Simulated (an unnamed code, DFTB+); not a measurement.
# Group exchange: CH4O + CH6N2 → H3NO + C2H7N

Species: CH4O (methanol) `CO`, singlet; CH6N2 (methylhydrazine) `CNN`, singlet; H3NO (hydroxylamine) `NO`, singlet; C2H7N (dimethylamine) `CNC`, singlet. The partners trade CH3 for NH2: O–CH3 and N–NH2 bonds give way to O–NH2 and N–CH3.

Shapes, held fixed at every level: PBE0-D4/def2-TZVP. Flexible molecules stand in one conformer, not always the lowest. Programs: unnamed code, DFTB+ 25.1. The zero-point and thermal change to 298 K, harmonic and unscaled (PBE0-D4/def2-TZVP), is +0.1 kJ/mol.

**What was measured.** Tabulated heats of formation (Active Thermochemical Tables, CRC Handbook of Chemistry and Physics): CH4O -200.7 (ATcT); CH6N2 +94.7 (CRC); H3NO -43.5 (ATcT); C2H7N -15.9 (ATcT) kJ/mol, which give ΔH(298 K) = +46.6 kJ/mol.

| level | kind | ΔH (kJ/mol) | computed − measured | core time (all species) |
| --- | --- | --- | --- | --- |
| DFTB1 | semi-empirical | +19.8 | -26.9 | – |
| HF/def2-SVP | Hartree–Fock | +54.2 | +7.5 | – |
| PBE-D4/def2-TZVPP | GGA | +40.1 | -6.5 | 11 s |
| B3LYP-D4/def2-TZVPP | global hybrid | +43.6 | -3.0 | 15 s |
| PBE0-D4/def2-TZVPP | global hybrid | +44.0 | -2.6 | 11 s |
| r2SCAN0-D4/def2-TZVPP | global hybrid | +45.9 | -0.7 | 18 s |
| wB97X-V/def2-TZVPP | range-separated hybrid | +43.9 | -2.7 | 31 s |
| MP2/def2-TZVPP | perturbation theory | +45.8 | -0.8 | – |
| CCSD(T)/CBS estimate | coupled cluster or CI | +45.2 | -1.4 | 6.2 min |

Nearest: r2SCAN0-D4/def2-TZVPP (-0.7); farthest: DFTB1 (-26.9). 8 of 9 levels lie within 10 kJ/mol. The CBS estimate extrapolates MP2 from def2-TZVPP and def2-QZVPP and adds CCSD(T) − MP2 in the triple-zeta set, cores frozen. Core time is wall time times threads, on shared x86 and Arm servers, and rough.

Run times (inputs of 5 to 10 atoms), on various AMD EPYC and Intel Xeon processors (where recorded): PBE0-D4/def2-TZVP vibrational analysis in the unnamed code (4 runs), 9 to 67 s each on 2 threads. Each time covers all that its run computed. Some hosts were shared, so the times are rough. The unnamed code was a development build.
